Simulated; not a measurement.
Te:
```
Te
1.0
    4.31731     0.00000     0.00000
   -2.15865     3.73890     0.00000
    0.00000     0.00000     5.95682
Te
3
Cartesian
  1.22528   0.00000   1.98561
 -0.61264   1.06112   3.97121
  1.54601   2.67777   0.00000
```

Relaxed with PBEsol. Special points in fractions of this cell's reciprocal vectors: Γ (0.000, 0.000, 0.000); M (0.500, 0.000, 0.000); K (0.333, 0.333, 0.000); A (0.000, 0.000, 0.500); L (0.500, 0.000, 0.500); H (0.333, 0.333, 0.500).

List the band energies nearest the Fermi level at these points for plane-wave PAW PBEsol.

In eV from the Fermi level; about four levels below and three above (degenerate sets whole), none deeper than 8.9 eV; points with the same levels are listed once.

```
k                          below           above
-  -----------------------------  --------------
Γ  -2.67 -2.67 -1.83 -1.83 -1.18  0.94 0.94 1.62
M        -4.07 -3.94 -0.91 -0.78  0.51 0.52 2.37
K        -3.49 -3.49 -3.35 -3.30  2.97 2.97 3.16
A  -2.72 -2.72 -1.33 -0.91 -0.91  0.20 0.26 0.26
L        -3.73 -2.82 -2.55 -0.38  0.31 1.96 2.59
H        -0.94 -0.05 -0.05 -0.04  0.88 0.88 5.95
```

Space group P3_121 (trigonal Se type). The PBEsol relaxation kept the symmetry of its start. A crystal of weakly bound chains computed without a dispersion correction: the cell and the soft elastic constants depend strongly on that. The measured gap is 0.33 eV (compiled measured gap; kind and temperature not stated; temperature not stated; as given in Manish Kothakonda, Aaron D. Kaplan, Eric B. Isaacs et al., ACS Materials Au (2022), arXiv:2208.02841), which this level misses. The Fermi level of a semimetal is unsure by some 0.05 eV on such meshes. Scalar-relativistic: spin–orbit coupling is off unless named, which matters more the heavier the elements.

Potentials: the later of the program's two PAW sets.
